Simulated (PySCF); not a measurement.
# QTP17/cc-pVTZ (density fitting with cc-pvtz-jkfit) run of C2H4O2 (glycolaldehyde)

Aim: the energy change on altering one bond length of C2H4O2 (glycolaldehyde) at QTP17/cc-pVTZ (density fitting with cc-pvtz-jkfit), from 2 runs. Input form: a Python script.

Program for the calculation: PySCF 2.14.0.

2 further runs of the same task are left out: 2 that didn't finish.

## (1) Starting point

C2H4O2 has 8 atoms, charge 0, and is taken as a singlet. As SMILES, `O=CCO`. The coordinates come from a PBE0-D4/def2-TZVP relaxation. This is one conformer, not always the lowest.

Bond lengths: O1–C2 1.203 Å, C2–C3 1.497 Å, C3–O4 1.387 Å, C2–H5 1.108 Å, C3–H6 1.102 Å, C3–H7 1.102 Å, O4–H8 0.969 Å. Angles: O1–C2–C3 121.7°, C2–C3–O4 112.2°, O1–C2–H5 121.6°, C3–C2–H5 116.7°, C2–C3–H6 107.5°, C2–C3–H7 107.6°, O4–C3–H6 111.6°, O4–C3–H7 111.6°, C3–O4–H8 105.9°, H6–C3–H7 106.0°.

## (2) The energy at QTP17/cc-pVTZ (density fitting with cc-pvtz-jkfit)

The input, job.py:

```python
from pyscf import gto, dft

molecule = gto.M(
    atom='''
O     -1.280100    -0.349410    -2.981799
C      0.351489     0.551800    -1.681100
C      0.462416     0.077857     1.104923
O     -1.488915    -1.468695     1.922796
H      1.847396     1.774264    -2.486502
H      2.325875    -0.750410     1.527088
H      0.425566     1.928277     2.059046
H     -2.469683    -1.871774     0.430102
''',
    max_memory=1860,
    basis='cc-pvtz',
    verbose=4,
    unit='bohr',
)

mf = dft.RKS(molecule)
mf.xc = 'qtp17'
mf = mf.density_fit(auxbasis='cc-pvtz-jkfit')
mf.kernel()

e_final = mf.e_tot
print('E = %.10f Eh' % e_final)
```

Launch:

```bash
$ OMP_NUM_THREADS=1 python job.py
```

The log of the run:

```text
PySCF version 2.14.0

[INPUT] num. atoms = 8
[INPUT] num. electrons = 32
[INPUT] charge = 0
[INPUT] spin (= nelec alpha-beta = 2S) = 0
[INPUT] symmetry False subgroup None
[INPUT] Mole.unit = bohr
[INPUT] Symbol           X                Y                Z      unit          X                Y                Z       unit  Magmom
[INPUT]  1 O     -0.677399747699  -0.184899809268  -1.577900078344 AA   -1.280100000000  -0.349410000000  -2.981799000000 Bohr   0.0
[INPUT]  2 C      0.185999968689   0.291999984986  -0.889599809278 AA    0.351489000000   0.551800000000  -1.681100000000 Bohr   0.0
[INPUT]  3 C      0.244700009165   0.041200150111   0.584700071421 AA    0.462416000000   0.077857000000   1.104923000000 Bohr   0.0
[INPUT]  4 O     -0.787899886997  -0.777199923792   1.017499824448 AA   -1.488915000000  -1.468695000000   1.922796000000 Bohr   0.0
[INPUT]  5 H      0.977599862745   0.938900074956  -1.315800193307 AA    1.847396000000   1.774264000000  -2.486502000000 Bohr   0.0
[INPUT]  6 H      1.230800045449  -0.397099870846   0.808100168669 AA    2.325875000000  -0.750410000000   1.527088000000 Bohr   0.0
[INPUT]  7 H      0.225199828942   1.020400244741   1.089600219436 AA    0.425566000000   1.928277000000   2.059046000000 Bohr   0.0
[INPUT]  8 H     -1.306899961797  -0.990500144793   0.227600176771 AA   -2.469683000000  -1.871774000000   0.430102000000 Bohr   0.0

nuclear repulsion = 120.277897434773
number of shells = 60
number of NR pGTOs = 232
number of NR cGTOs = 176
basis = cc-pvtz
ecp = {}

******** <class 'pyscf.df.df_jk.DFRKS'> ********
method = DFRKS
initial guess = minao
damping factor = 0
level_shift factor = 0
DIIS = <class 'pyscf.scf.diis.CDIIS'>
diis_start_cycle = 1
diis_space = 8
diis_damp = 0
SCF conv_tol = 1e-09
SCF conv_tol_grad = None
SCF max_cycles = 50
direct_scf = False
XC library pyscf.dft.libxc version 7.0.0
    S. Lehtola, C. Steigemann, M. J.T. Oliveira, and M. A.L. Marques.,  SoftwareX 7, 1–5 (2018)
XC functionals = qtp17
radial grids:
    Treutler-Ahlrichs [JCP 102, 346 (1995); DOI:10.1063/1.469408] (M4) radial grids

becke partition: Becke, JCP 88, 2547 (1988); DOI:10.1063/1.454033
pruning grids: <function nwchem_prune>
grids dens level: 3
symmetrized grids: False
atomic radii adjust function: <function treutler_atomic_radii_adjust>
small_rho_cutoff = 0
Set gradient conv threshold to 3.16228e-05
Initial guess from minao.
tot grids = 95632
******** <class 'pyscf.df.df.DF'> ********
auxbasis = cc-pvtz-jkfit
init E= -228.80073800651
  HOMO = -0.33906083143463  LUMO = -0.0638877861612244  gap/eV = 7.48784
cycle= 1 E= -228.126035294379  delta_E= 0.675  |g|= 0.86  |ddm|= 1.92
  HOMO = -0.292328237107666  LUMO = 0.0115707371332512  gap/eV = 8.26951
cycle= 2 E= -228.047478793465  delta_E= 0.0786  |g|= 1.13  |ddm|=  1.1
  HOMO = -0.388240901963386  LUMO = 0.0121347258523166  gap/eV = 10.89478
cycle= 3 E= -228.271556681998  delta_E= -0.224  |g|= 0.0809  |ddm|= 0.728
  HOMO = -0.382268034324845  LUMO = 0.0237389815259608  gap/eV = 11.04801
cycle= 4 E= -228.27250216848  delta_E= -0.000945  |g|= 0.0553  |ddm|= 0.0701
  HOMO = -0.387551492621972  LUMO = 0.0236692953682578  gap/eV = 11.18989
cycle= 5 E= -228.2730280316  delta_E= -0.000526  |g|= 0.00641  |ddm|= 0.0417
  HOMO = -0.388109493441086  LUMO = 0.0241468830623148  gap/eV = 11.21807
cycle= 6 E= -228.27304753142  delta_E= -1.95e-05  |g|= 0.0022  |ddm|= 0.0124
  HOMO = -0.388408495852261  LUMO = 0.0241747792318137  gap/eV = 11.22696
cycle= 7 E= -228.273050047035  delta_E= -2.52e-06  |g|= 0.000762  |ddm|= 0.00513
  HOMO = -0.388511257862462  LUMO = 0.0241456772028776  gap/eV = 11.22897
cycle= 8 E= -228.273050222412  delta_E= -1.75e-07  |g|= 0.000243  |ddm|= 0.00122
  HOMO = -0.388524566956657  LUMO = 0.024175894797688  gap/eV = 11.23015
cycle= 9 E= -228.273050237389  delta_E= -1.5e-08  |g|= 4.31e-05  |ddm|= 0.000251
  HOMO = -0.38852591950408  LUMO = 0.0241746660603006  gap/eV = 11.23015
cycle= 10 E= -228.273050237959  delta_E= -5.69e-10  |g|= 1.01e-05  |ddm|= 4.26e-05
  HOMO = -0.388528155707841  LUMO = 0.0241732528292413  gap/eV = 11.23018
Extra cycle  E= -228.273050237991  delta_E= -3.27e-11  |g|= 6.71e-06  |ddm|= 1.13e-05
converged SCF energy = -228.273050237991
E = -228.2730502380 Eh
```

Wall time 6.9 s (1 thread of AMD EPYC 9R45 (Zen 5), shared host); peak memory 0.63 GiB.

## (3) The distorted shape at the same level

The input, run.py:

```python
from pyscf import gto, dft

mol = gto.M(
    atom='''
O     -3.143559     0.478857    -3.403964
C     -1.511970     1.380067    -2.103265
C     -1.401043     0.906124     0.682758
O     -3.352374    -0.640428     1.500632
H     -0.016063     2.602531    -2.908666
H      2.325875    -0.750410     1.527088
H     -1.437893     2.756543     1.636881
H     -4.333142    -1.043507     0.007937
''',
    basis='cc-pvtz',
    verbose=4,
    charge=0,
    spin=0,
    max_memory=1860,
    unit='bohr',
)

mf = dft.RKS(mol, xc='qtp17')
mf = mf.density_fit(auxbasis='cc-pvtz-jkfit')
mf.kernel()

etot = mf.e_tot
print('Final energy', etot)
```

Launch:

```bash
$ OMP_NUM_THREADS=1 python run.py
```

The log of the run:

```text
PySCF version 2.14.0

[INPUT] num. atoms = 8
[INPUT] num. electrons = 32
[INPUT] charge = 0
[INPUT] spin (= nelec alpha-beta = 2S) = 0
[INPUT] symmetry False subgroup None
[INPUT] Mole.unit = bohr
[INPUT] Symbol           X                Y                Z      unit          X                Y                Z       unit  Magmom
[INPUT]  1 O     -1.663499783982   0.253400211690  -1.801300175592 AA   -3.143559000000   0.478857000000  -3.403964000000 Bohr   0.0
[INPUT]  2 C     -0.800100067595   0.730300005943  -1.112999906526 AA   -1.511970000000   1.380067000000  -2.103265000000 Bohr   0.0
[INPUT]  3 C     -0.741400027119   0.479500171068   0.361299974173 AA   -1.401043000000   0.906124000000   0.682758000000 Bohr   0.0
[INPUT]  4 O     -1.773999923281  -0.338899902835   0.794100256377 AA   -3.352374000000  -0.640428000000   1.500632000000 Bohr   0.0
[INPUT]  5 H     -0.008500173539   1.377200095913  -1.539199761378 AA   -0.016063000000   2.602531000000  -2.908666000000 Bohr   0.0
[INPUT]  6 H      1.230800045449  -0.397099870846   0.808100168669 AA    2.325875000000  -0.750410000000   1.527088000000 Bohr   0.0
[INPUT]  7 H     -0.760900207341   1.458699736521   0.866200122188 AA   -1.437893000000   2.756543000000   1.636881000000 Bohr   0.0
[INPUT]  8 H     -2.292999998080  -0.552200123835   0.004200079523 AA   -4.333142000000  -1.043507000000   0.007937000000 Bohr   0.0

nuclear repulsion = 117.230597859682
number of shells = 60
number of NR pGTOs = 232
number of NR cGTOs = 176
basis = cc-pvtz
ecp = {}

******** <class 'pyscf.df.df_jk.DFRKS'> ********
method = DFRKS
initial guess = minao
damping factor = 0
level_shift factor = 0
DIIS = <class 'pyscf.scf.diis.CDIIS'>
diis_start_cycle = 1
diis_space = 8
diis_damp = 0
SCF conv_tol = 1e-09
SCF conv_tol_grad = None
SCF max_cycles = 50
direct_scf = False
XC library pyscf.dft.libxc version 7.0.0
    S. Lehtola, C. Steigemann, M. J.T. Oliveira, and M. A.L. Marques.,  SoftwareX 7, 1–5 (2018)
XC functionals = qtp17
radial grids:
    Treutler-Ahlrichs [JCP 102, 346 (1995); DOI:10.1063/1.469408] (M4) radial grids

becke partition: Becke, JCP 88, 2547 (1988); DOI:10.1063/1.454033
pruning grids: <function nwchem_prune>
grids dens level: 3
symmetrized grids: False
atomic radii adjust function: <function treutler_atomic_radii_adjust>
small_rho_cutoff = 0
Set gradient conv threshold to 3.16228e-05
Initial guess from minao.
tot grids = 95632
******** <class 'pyscf.df.df.DF'> ********
auxbasis = cc-pvtz-jkfit
init E= -228.487337924862
  HOMO = -0.264721612169366  LUMO = -0.132551539105087  gap/eV = 3.59653
cycle= 1 E= -227.953781107733  delta_E= 0.534  |g|= 0.865  |ddm|= 1.94
  HOMO = -0.283943755603207  LUMO = -0.121866666216707  gap/eV = 4.41034
cycle= 2 E= -227.840111153538  delta_E= 0.114  |g|= 1.22  |ddm|= 1.16
  HOMO = -0.334504607582403  LUMO = -0.090165943469529  gap/eV = 6.64879
cycle= 3 E= -228.108684628237  delta_E= -0.269  |g|= 0.0695  |ddm|= 0.816
  HOMO = -0.333669466797604  LUMO = -0.0811904775682244  gap/eV = 6.87030
cycle= 4 E= -228.109686433863  delta_E= -0.001  |g|= 0.0523  |ddm|= 0.0663
  HOMO = -0.331667379018981  LUMO = -0.0789888583692075  gap/eV = 6.87573
cycle= 5 E= -228.110195429141  delta_E= -0.000509  |g|= 0.00995  |ddm|= 0.0421
  HOMO = -0.331686649073875  LUMO = -0.0782870513149696  gap/eV = 6.89535
cycle= 6 E= -228.110238243266  delta_E= -4.28e-05  |g|= 0.00283  |ddm|= 0.0163
  HOMO = -0.331696164545036  LUMO = -0.0781182950979549  gap/eV = 6.90021
cycle= 7 E= -228.110243297639  delta_E= -5.05e-06  |g|= 0.00131  |ddm|= 0.00603
  HOMO = -0.331705503696412  LUMO = -0.078146737687506  gap/eV = 6.89969
cycle= 8 E= -228.110243953942  delta_E= -6.56e-07  |g|= 0.000598  |ddm|= 0.00241
  HOMO = -0.331677594612342  LUMO = -0.0780936078298975  gap/eV = 6.90037
cycle= 9 E= -228.110244092781  delta_E= -1.39e-07  |g|= 0.000165  |ddm|= 0.000648
  HOMO = -0.331686457349239  LUMO = -0.0780971135264288  gap/eV = 6.90052
cycle= 10 E= -228.110244109781  delta_E= -1.7e-08  |g|= 6e-05  |ddm|= 0.000258
  HOMO = -0.331685808288432  LUMO = -0.0780989510486876  gap/eV = 6.90045
cycle= 11 E= -228.110244113805  delta_E= -4.02e-09  |g|= 2.75e-05  |ddm|= 0.000122
  HOMO = -0.331686057452922  LUMO = -0.0780993047248284  gap/eV = 6.90045
cycle= 12 E= -228.110244114997  delta_E= -1.19e-09  |g|= 7.58e-06  |ddm|= 8.69e-05
  HOMO = -0.331686295220026  LUMO = -0.0780993556523359  gap/eV = 6.90045
cycle= 13 E= -228.110244115082  delta_E= -8.43e-11  |g|= 3.02e-06  |ddm|= 2.61e-05
  HOMO = -0.331686334657849  LUMO = -0.0780993625687039  gap/eV = 6.90045
Extra cycle  E= -228.110244115083  delta_E= -8.53e-13  |g|= 3.17e-06  |ddm|= 3.91e-06
converged SCF energy = -228.110244115083
Final energy -228.11024411508257
```

It took 8.4 s on 1 thread of AMD EPYC 9R45 (Zen 5), shared host; peak memory 0.63 GiB.

## (4) Results

At QTP17/cc-pVTZ (density fitting with cc-pvtz-jkfit):

```
                                                         quantity          value
                                        first shape: total energy  -228.27305 Eh
                                       first shape: dipole moment         2.64 D
                                         first shape: HOMO energy      -10.57 eV
                                         first shape: LUMO energy        0.66 eV
                                       first shape: HOMO–LUMO gap       11.23 eV
                                    distorted shape: total energy  -228.11024 Eh
                                   distorted shape: dipole moment         1.89 D
                                     distorted shape: HOMO energy       -9.03 eV
                                     distorted shape: LUMO energy       -2.13 eV
                                   distorted shape: HOMO–LUMO gap        6.90 eV
energy change with the C3–H6 bond stretched from 1.102 to 2.204 Å       4.430 eV
```

What this shows: With the C3–H6 bond stretched from 1.102 to 2.204 Å the energy rises by 4.43 eV (102 kcal/mol). The first shape isn't relaxed at this level, so the change isn't measured from a minimum. A restricted reference can't describe the breaking bond well at this length.
